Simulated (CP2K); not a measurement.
# CH3N (methanimine) at PM3

What is the vertical ionisation energy of CH3N (methanimine) at PM3? 

The calculation is run with CP2K 2026.2.

3 further runs of the same task are left out: 3 that didn't finish.

**Measured values to compare with.**

NIST CCCBDB quotes, for the gas: dipole moment 2 D.

The runs below are set against these values where they give the same quantity.

## 1. The structure to begin with

CH3N has 5 atoms, charge 0, and is taken as a singlet. As SMILES, `C=N`. Geometry: relaxed at PBE0-D4/def2-TZVP.

Bond lengths: C1–N2 1.261 Å, C1–H3 1.096 Å, C1–H4 1.092 Å, N2–H5 1.021 Å. Angles: C1–N2–H5 111.0°, N2–C1–H3 124.9°, N2–C1–H4 118.8°, H3–C1–H4 116.3°.

## 2. A single-point energy at PM3

Contents of molecule.xyz:

```xyz
5

C     -0.037200    -0.386500     0.038000
N      0.623200     0.654300    -0.225900
H     -1.090200    -0.400600     0.342700
H      0.457500    -1.356900    -0.036200
H      0.046700     1.489800    -0.118600
```

Contents of gas.inp:

```
&GLOBAL
 PROJECT gas
 RUN_TYPE ENERGY
 PRINT_LEVEL MEDIUM
&END GLOBAL

&FORCE_EVAL
 METHOD QUICKSTEP
 &DFT
  &QS
   METHOD PM3
   EPS_DEFAULT 1.0E-10
   &SE
    &COULOMB
     CUTOFF [angstrom] 50
     RC_RANGE [angstrom] 0
    &END COULOMB
    &EXCHANGE
     CUTOFF [angstrom] 50
     RC_RANGE [angstrom] 0
    &END EXCHANGE
   &END SE
  &END QS
  &POISSON
   PERIODIC NONE
   POISSON_SOLVER ANALYTIC
  &END POISSON
  &SCF
   SCF_GUESS ATOMIC
   EPS_SCF 1.0E-06
   MAX_SCF 80
   ADDED_MOS 2
   &DIAGONALIZATION
    ALGORITHM STANDARD
   &END DIAGONALIZATION
   &MIXING
    METHOD DIRECT_P_MIXING
    ALPHA 0.4
   &END MIXING
  &END SCF
  &PRINT
   &MOMENTS
    PERIODIC F
    REFERENCE COM
    MAX_MOMENT 1
   &END MOMENTS
   &MO ON
    ENERGIES T
    OCCUPATION_NUMBERS T
    NDIGITS 6
    &EACH
     QS_SCF 0
    &END EACH
    ADD_LAST NUMERIC
   &END MO
   &HIRSHFELD OFF
   &END HIRSHFELD
  &END PRINT
 &END DFT
 &SUBSYS
  &CELL
   ABC 13.7 14.8 12.6
   PERIODIC NONE
  &END CELL
  &TOPOLOGY
   COORD_FILE_NAME molecule.xyz
   COORD_FILE_FORMAT XYZ
   &CENTER_COORDINATES
   &END CENTER_COORDINATES
  &END TOPOLOGY
 &END SUBSYS
&END FORCE_EVAL
```

Launch:

```console
OMP_NUM_THREADS=1 cp2k.psmp -i gas.inp -o gas.out
```

What it wrote:

```text
CP2K| version string:                                       CP2K version 2026.2
[...]
 GLOBAL| Method name                                                        CP2K
[...]
 GLOBAL| Run type                                                         ENERGY
[...]
                             - Atoms:                                          5
[...]
                             - Spherical basis functions:                     11
[...]
 Number of electrons:                                                         12
[...]
     1 P_Mix/Diag. 0.40E+00    0.0     0.88090514        -8.7101854322 -8.71E+00
[...]
    17 DIIS/Diag.  0.89E-07    0.0     0.00000015       -11.9867967002 -9.34E-13
  *** SCF run converged in    17 steps ***
  Core-core repulsion energy [eV]:                            413.15783665358202
  Core Hamiltonian energy [eV]:                              -499.44150170049471
  Two-electron integral energy [eV]:                         -479.78732234607230
  Electronic energy [eV]:                                    -739.33516287353086
  Total energy [eV]:                                         -326.17732621994884
  Atomic reference energy [eV]:                               327.15235921736974
  Heat of formation [kcal/mol]:                                22.48479685617155
[...]
 SE_DIPOLE| Moment [Debye]          1.70418276       0.30458026      -0.51298876
 SE_DIPOLE| Derivative [a.u.]       0.00000000       0.00000000       0.00000000
 ENERGY| Total FORCE_EVAL ( QS ) energy [hartree]            -11.986796700211181
[...]
```

Run time: 0.26 s. Hardware: 1 thread of Arm Neoverse V1, shared host.

## 3. The doublet cation

molecule.xyz is that of step 2.

Contents of gas.inp:

```
&GLOBAL
  PROJECT gas
  RUN_TYPE ENERGY
  PRINT_LEVEL MEDIUM
&END

&FORCE_EVAL
  METHOD QS
  &DFT
    CHARGE 1
    MULTIPLICITY 2
    SPIN_POLARIZED T
    &QS
      METHOD PM3
      EPS_DEFAULT 1.0E-10
      &SE
        &COULOMB
          CUTOFF [angstrom] 50
          RC_RANGE [angstrom] 0
        &END
        &EXCHANGE
          CUTOFF [angstrom] 50
          RC_RANGE [angstrom] 0
        &END
      &END
    &END
    &POISSON
      PERIODIC NONE
      POISSON_SOLVER ANALYTIC
    &END
    &SCF
      SCF_GUESS ATOMIC
      EPS_SCF 1.0E-06
      MAX_SCF 80
      ADDED_MOS 2
      &DIAGONALIZATION
        ALGORITHM STANDARD
      &END
      &MIXING
        METHOD DIRECT_P_MIXING
        ALPHA 0.4
      &END
    &END
    &PRINT
      &MOMENTS
        PERIODIC F
        REFERENCE COM
        MAX_MOMENT 1
      &END
      &MO ON
        ENERGIES T
        OCCUPATION_NUMBERS T
        NDIGITS 6
        &EACH
          QS_SCF 0
        &END
        ADD_LAST NUMERIC
      &END
      &HIRSHFELD OFF
      &END
    &END
  &END
  &SUBSYS
    &CELL
      ABC [angstrom] 13.7 14.8 12.6
      PERIODIC NONE
    &END
    &TOPOLOGY
      COORD_FILE_NAME molecule.xyz
      COORD_FILE_FORMAT XYZ
      &CENTER_COORDINATES
      &END
    &END
  &END
&END
```

Launch:

```console
OMP_NUM_THREADS=1 cp2k.psmp gas.inp > gas.out
```

What it wrote:

```text
CP2K| version string:                                       CP2K version 2026.2
[...]
 GLOBAL| Method name                                                        CP2K
[...]
 GLOBAL| Run type                                                         ENERGY
[...]
                             - Atoms:                                          5
[...]
                             - Spherical basis functions:                     11
[...]
 Number of electrons:                                                          6
[...]
     1 P_Mix/Diag. 0.40E+00    0.0     0.45300631        -8.2882138991 -8.29E+00
[...]
    24 DIIS/Diag.  0.29E-06    0.0     0.00000099       -11.6237658493 -2.43E-12
  *** SCF run converged in    24 steps ***
  Core-core repulsion energy [eV]:                            413.15783665358202
  Core Hamiltonian energy [eV]:                              -465.77766995276448
  Two-electron integral energy [eV]:                         -527.35784216815694
  Electronic energy [eV]:                                    -729.45659103684295
  Total energy [eV]:                                         -316.29875438326093
  Atomic reference energy [eV]:                               327.15235921736974
  Heat of formation [kcal/mol]:                               250.29009325593407
[...]
 SE_DIPOLE| Moment [Debye]          0.66769040      -0.31361178      -0.17043212
 SE_DIPOLE| Derivative [a.u.]       0.00000000       0.00000000       0.00000000
 ENERGY| Total FORCE_EVAL ( QS ) energy [hartree]            -11.623765849271649
[...]
```

It took 0.3 s on 1 thread of Arm Neoverse V1, shared host.

## 4. Summary of results

At PM3:

```
                                          quantity           value
                        singlet CH3N: total energy    -11.98680 Eh
                       singlet CH3N: dipole moment          1.81 D
                         singlet CH3N: HOMO energy       -10.16 eV
                         singlet CH3N: LUMO energy         1.02 eV
                       singlet CH3N: HOMO–LUMO gap        11.18 eV
                   singlet CH3N: heat of formation   22.5 kcal/mol
                      doublet cation: total energy    -11.62377 Eh
doublet cation: HOMO energy (highest over α and β)       -18.91 eV
 doublet cation: LUMO energy (lowest over α and β)        -9.60 eV
                 doublet cation: heat of formation  250.3 kcal/mol
vertical ionisation energy (to the doublet cation)        9.879 eV
```

**Reading.** Removing an electron at fixed nuclei costs 9.88 eV (228 kcal/mol). The measured dipole moment is 2.00 D (NIST CCCBDB); the computed value is 0.19 D (10 %) too low.
